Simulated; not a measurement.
System: rock-salt RbI. Method: r²SCAN (plane waves, PAW).

Total energies, extrapolated to zero smearing (they compare only within this program, potentials and cutoff; free atoms with spin allowed, lowest state found):

```
system                  energy (eV/atom)
----------------------  ----------------
rock-salt RbI, relaxed        -5404.7383
free Rb atom                  -3277.2506
free I atom                   -7526.7673
```

Problem. Work out the cohesive energy per atom.

Solution. E_coh = [1 × (-3277.2506) + 1 × (-7526.7673)]/2 − (-5404.7383) = 2.73 eV/atom. The reference value is 2.72 eV/atom (measured, zero-point energy (Debye) added; as tabulated in Doll and Stoll (1998), arXiv:cond-mat/9801031), not set against a level without spin–orbit coupling.

Spin–orbit coupling is left out; its size isn't shown.

The PAW data were made under PBE.
